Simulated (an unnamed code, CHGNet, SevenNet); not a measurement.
## Ladder of methods for the elastic constant C33 of 1T (CdI2-type) TiSe2

Reference value: 39 ± 3 GPa (measured, temperature not stated, no zero-point or thermal correction, sources range from 39.0 to 45.6; as tabulated in Björkman et al. (2012), arXiv:1206.3542).

```tsv
level (code)	value (GPa)	cell (Å³/atom)
CHGNet 0.3.0 (CHGNet)	6.1	26.32
SevenNet-0 (SevenNet)	(withheld)	24.54
SevenNet-l3i5 (SevenNet)	10.8	23.80
LDA (unnamed code)	59.9	19.81
PBEsol (unnamed code)	37.1	20.74
```

What belongs in the gaps?


- SevenNet-0 (SevenNet), value (GPa): 12.2

Differences against the reference: CHGNet 0.3.0 -84 %, SevenNet-0 -69 %, SevenNet-l3i5 -72 %, LDA +54 %, PBEsol -4.9 %.

The reference's temperature isn't stated, so close values are not ranked against it. Off by more than 42 % (a bound picked here): CHGNet 0.3.0 (-84 %), SevenNet-0 (-69 %), SevenNet-l3i5 (-72 %), LDA (+54 %). All five levels were run on the same 1T structure. LDA has the smallest cell and the stiffest layer stacking, and the three potentials have the largest cells and the softest.

The reference has no zero-point or thermal correction, while the calculations are for a static lattice, so the differences are not the levels' errors alone. A static lattice is as a rule stiffer than a warm one, by over a tenth in soft solids.  None of the levels has a dispersion term (the machine-learned potentials are trained on PBE and PBE+U data), which matters for the spacing of the layers and so for C33. Each level is taken at its own relaxed cell. The unnamed code's density-functional and Hartree–Fock values are scalar-relativistic unless marked +SOC, with PAW data made under PBE.

Machine-learned potentials (CHGNet 0.3.0, SevenNet-0, SevenNet-l3i5) are trained on DFT data, which may include these solids.

Differences are worked out from the printed values.

The unnamed code is a quantum-chemistry and plane-wave program.
